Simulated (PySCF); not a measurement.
PySCF input (M06-2X/def2-TZVPD):

```python
from pyscf import gto, scf, dft

mol = gto.M(
    atom='''
    Li   -0.00000000   -0.00000000   -1.17116215
    F     0.00000000    0.00000000    0.39038738
    ''',
    basis='def2-tzvpd',
    charge=1,
    spin=1,
    symmetry='C2v',
    verbose=4,
)

mf = dft.UKS(mol, xc='m062x').density_fit(auxbasis='def2-universal-jkfit')
mf.grids.level = 4
mf.conv_tol = 1e-9
mf.max_cycle = 100
mf.max_memory = 1500
mf.kernel()
if not mf.converged:
    mf = mf.newton()
    mf.kernel(mf.make_rdm1())
mf.analyze()
```

Output:

```
PySCF version 2.14.0

[INPUT] verbose = 4
[INPUT] num. atoms = 2
[INPUT] num. electrons = 11
[INPUT] charge = 1
[INPUT] spin (= nelec alpha-beta = 2S) = 1
[INPUT] symmetry C2v subgroup None
[INPUT] Mole.unit = angstrom
[INPUT] Symbol           X                Y                Z      unit          X                Y                Z       unit  Magmom
[INPUT]  1 Li     0.000000000000   0.000000000000  -1.171162150000 AA    0.000000000000   0.000000000000  -2.213175710957 Bohr   0.0
[INPUT]  2 F      0.000000000000   0.000000000000   0.390387380000 AA    0.000000000000   0.000000000000   0.737725230687 Bohr   0.0

nuclear repulsion = 9.14974800372807
point group symmetry = Coov, use subgroup C2v
symmetry origin: [ 0.00000000e+00  0.00000000e+00 -4.72431524e-09]
symmetry axis x: [1. 0. 0.]
symmetry axis y: [0. 1. 0.]
symmetry axis z: [0. 0. 1.]
num. orbitals of irrep A1 = 27
num. orbitals of irrep A2 = 4
num. orbitals of irrep B1 = 13
num. orbitals of irrep B2 = 13
number of shells = 23
number of NR pGTOs = 78
number of NR cGTOs = 57
basis = def2-tzvpd
ecp = {}

******** <class 'pyscf.df.df_jk.DFSymAdaptedUKS'> ********
method = DFSymAdaptedUKS
initial guess = minao
damping factor = 0
level_shift factor = 0
DIIS = <class 'pyscf.scf.diis.CDIIS'>
diis_start_cycle = 1
diis_space = 8
diis_damp = 0
SCF conv_tol = 1e-09
SCF conv_tol_grad = None
SCF max_cycles = 100
direct_scf = False
number electrons alpha = 6  beta = 5
XC library pyscf.dft.libxc version 7.1.2
    S. Lehtola, C. Steigemann, M. J. T. Oliveira, and M. A. L. Marques,  SoftwareX 7, 1–5 (2018)
XC functionals = m062x
    Y. Zhao and D. G. Truhlar,  Theor. Chem. Acc. 120, 215 (2008)
    Y. Zhao and D. G. Truhlar,  Theor. Chem. Acc. 120, 215 (2008)
radial grids:
    Treutler-Ahlrichs [JCP 102, 346 (1995); DOI:10.1063/1.469408] (M4) radial grids

becke partition: Becke, JCP 88, 2547 (1988); DOI:10.1063/1.454033
pruning grids: <function nwchem_prune>
grids dens level: 4
symmetrized grids: C2v
atomic radii adjust function: <function treutler_atomic_radii_adjust>
small_rho_cutoff = 0
Freeze 0 electrons in irreps []
    11 free electrons in irreps A1 A2 B1 B2
Set gradient conv threshold to 3.16228e-05
[...]
beta  HOMO (B1) = -0.861803622111873  LUMO (B2) = -0.487349554798468
  HOMO = -0.861803622112  LUMO = -0.487349554798  gap/eV = 10.18941
Extra cycle  E= -107.007820456893  delta_E= -9.24e-13  |g|= 3.61e-07  |ddm|= 1.05e-06
converged SCF energy = -107.007820456893  <S^2> = 0.75168715  2S+1 = 2.0016864
**** SCF Summaries ****
Total Energy =                        -107.007820456892659
Nuclear Repulsion Energy =               9.149748003728066
One-electron Energy =                 -163.455061643974034
Two-electron Energy =                   47.297493183353311
Two-electron Coulomb Energy =           59.366298420529311
DFT Exchange-Correlation Energy =      -12.068805237175997
HOMO-LUMO gap [eV] =                    10.189414172424129
Wave-function symmetry = B2
alpha occupancy for each irrep:     A1   A2   B1   B2
                                     4    0    1    1
beta  occupancy for each irrep:     A1   A2   B1   B2
                                     4    0    1    0
**** MO energy ****
alpha MO #1 (A1 #1), energy= -25.6609502306399 occ= 1
alpha MO #2 (A1 #2), energy= -2.48104514189721 occ= 1
alpha MO #3 (A1 #3), energy= -1.70643077704443 occ= 1
alpha MO #4 (B2 #1), energy= -0.980566588921173 occ= 1
alpha MO #5 (A1 #4), energy= -0.918252829233666 occ= 1
alpha MO #6 (B1 #1), energy= -0.90124170232317 occ= 1
alpha MO #7 (A1 #5), energy= -0.228953675769581 occ= 0
alpha MO #8 (B2 #2), energy= -0.160689869747076 occ= 0
alpha MO #9 (B1 #2), energy= -0.156955817359102 occ= 0
alpha MO #10 (A1 #6), energy= -0.131818081957441 occ= 0
alpha MO #11 (B2 #3), energy= -0.0609870100606653 occ= 0
alpha MO #12 (A1 #7), energy= -0.0592793270446654 occ= 0
alpha MO #13 (B1 #3), energy= -0.0592027478569185 occ= 0
alpha MO #14 (A1 #8), energy= -0.0404122777238494 occ= 0
alpha MO #15 (B2 #4), energy= -0.0308445842842816 occ= 0
alpha MO #16 (B1 #4), energy= -0.0267850032313627 occ= 0
alpha MO #17 (A1 #9), energy= -0.0016422141583803 occ= 0
alpha MO #18 (A1 #10), energy= 0.1467533831335 occ= 0
alpha MO #19 (B2 #5), energy= 0.221947430381165 occ= 0
alpha MO #20 (B1 #5), energy= 0.224924788205126 occ= 0
alpha MO #21 (A2 #1), energy= 0.25331179276909 occ= 0
alpha MO #22 (A1 #11), energy= 0.253806026288878 occ= 0
alpha MO #23 (A1 #12), energy= 0.354570314302222 occ= 0
alpha MO #24 (A1 #13), energy= 0.442758997955579 occ= 0
alpha MO #25 (B2 #6), energy= 0.460352291993188 occ= 0
alpha MO #26 (B1 #6), energy= 0.464888305358208 occ= 0
alpha MO #27 (B2 #7), energy= 0.518879628249468 occ= 0
alpha MO #28 (B1 #7), energy= 0.529379772099845 occ= 0
alpha MO #29 (A1 #14), energy= 0.667219581338024 occ= 0
alpha MO #30 (A1 #15), energy= 0.843271250639312 occ= 0
alpha MO #31 (A1 #16), energy= 1.52027187684937 occ= 0
alpha MO #32 (A1 #17), energy= 1.90987817101784 occ= 0
alpha MO #33 (A2 #2), energy= 1.91212798138056 occ= 0
alpha MO #34 (B2 #8), energy= 1.92794800170806 occ= 0
alpha MO #35 (B1 #8), energy= 1.96265676822461 occ= 0
alpha MO #36 (A1 #18), energy= 2.17620613333042 occ= 0
alpha MO #37 (B2 #9), energy= 2.96085820060843 occ= 0
alpha MO #38 (B1 #9), energy= 3.01933258182185 occ= 0
alpha MO #39 (A1 #19), energy= 3.03578305034799 occ= 0
alpha MO #40 (A1 #20), energy= 3.69645508187739 occ= 0
alpha MO #41 (B2 #10), energy= 5.64817159597665 occ= 0
alpha MO #42 (B1 #10), energy= 5.64900228357731 occ= 0
alpha MO #43 (A1 #21), energy= 5.8121958125701 occ= 0
alpha MO #44 (B2 #11), energy= 6.48499196431958 occ= 0
alpha MO #45 (B1 #11), energy= 6.49351030388314 occ= 0
alpha MO #46 (A1 #22), energy= 6.50140586335955 occ= 0
alpha MO #47 (A2 #3), energy= 6.50790716426337 occ= 0
alpha MO #48 (B2 #12), energy= 6.52111319085428 occ= 0
alpha MO #49 (B1 #12), energy= 6.56690358285803 occ= 0
alpha MO #50 (A1 #23), energy= 6.65871626051145 occ= 0
alpha MO #51 (A1 #24), energy= 7.99299618038693 occ= 0
alpha MO #52 (A2 #4), energy= 8.00477309339577 occ= 0
alpha MO #53 (B2 #13), energy= 8.01767346842902 occ= 0
alpha MO #54 (B1 #13), energy= 8.08849699645539 occ= 0
alpha MO #55 (A1 #25), energy= 8.15819163411187 occ= 0
alpha MO #56 (A1 #26), energy= 14.1481667790124 occ= 0
alpha MO #57 (A1 #27), energy= 56.6717494805643 occ= 0
beta  MO #1 (A1 #1), energy= -25.6383484099717 occ= 1
beta  MO #2 (A1 #2), energy= -2.48109768015834 occ= 1
beta  MO #3 (A1 #3), energy= -1.60085320101139 occ= 1
beta  MO #4 (A1 #4), energy= -0.878984847421449 occ= 1
beta  MO #5 (B1 #1), energy= -0.861803622111873 occ= 1
beta  MO #6 (B2 #1), energy= -0.487349554798468 occ= 0
beta  MO #7 (A1 #5), energy= -0.231894524175416 occ= 0
beta  MO #8 (B1 #2), energy= -0.158934669856174 occ= 0
beta  MO #9 (B2 #2), energy= -0.153521139408539 occ= 0
beta  MO #10 (A1 #6), energy= -0.134615894768174 occ= 0
beta  MO #11 (B1 #3), energy= -0.0602863822208207 occ= 0
beta  MO #12 (B2 #3), energy= -0.0589662951853436 occ= 0
beta  MO #13 (A1 #7), energy= -0.057416846382649 occ= 0
beta  MO #14 (A1 #8), energy= -0.0432724920123395 occ= 0
beta  MO #15 (B1 #4), energy= -0.0274701540821634 occ= 0
beta  MO #16 (B2 #4), energy= -0.023455149105375 occ= 0
beta  MO #17 (A1 #9), energy= -0.00573804556684355 occ= 0
beta  MO #18 (A1 #10), energy= 0.132327633264488 occ= 0
beta  MO #19 (B2 #5), energy= 0.218209950310154 occ= 0
beta  MO #20 (A1 #11), energy= 0.220332637368891 occ= 0
beta  MO #21 (B1 #5), energy= 0.222295534958859 occ= 0
beta  MO #22 (A2 #1), energy= 0.233337365790101 occ= 0
beta  MO #23 (A1 #12), energy= 0.349420724473894 occ= 0
beta  MO #24 (A1 #13), energy= 0.443696881363266 occ= 0
beta  MO #25 (B2 #6), energy= 0.453234265602191 occ= 0
beta  MO #26 (B1 #6), energy= 0.46504278070851 occ= 0
beta  MO #27 (B2 #7), energy= 0.510449715655657 occ= 0
beta  MO #28 (B1 #7), energy= 0.527258624563193 occ= 0
beta  MO #29 (A1 #14), energy= 0.665126307038641 occ= 0
beta  MO #30 (A1 #15), energy= 0.843548261026861 occ= 0
beta  MO #31 (A1 #16), energy= 1.51919513734268 occ= 0
beta  MO #32 (A2 #2), energy= 1.953437911313 occ= 0
beta  MO #33 (A1 #17), energy= 1.96547620107875 occ= 0
beta  MO #34 (B2 #8), energy= 1.96568963015573 occ= 0
beta  MO #35 (B1 #8), energy= 1.97276911297869 occ= 0
beta  MO #36 (A1 #18), energy= 2.19331565448356 occ= 0
beta  MO #37 (B1 #9), energy= 3.04511390496982 occ= 0
beta  MO #38 (A1 #19), energy= 3.06175776074724 occ= 0
beta  MO #39 (B2 #9), energy= 3.08884960066925 occ= 0
beta  MO #40 (A1 #20), energy= 3.75544598391168 occ= 0
beta  MO #41 (B2 #10), energy= 5.64749470758369 occ= 0
beta  MO #42 (B1 #10), energy= 5.649228609868 occ= 0
beta  MO #43 (A1 #21), energy= 5.81262240374263 occ= 0
beta  MO #44 (A1 #22), energy= 6.54042395571372 occ= 0
beta  MO #45 (B1 #11), energy= 6.54362379284975 occ= 0
```
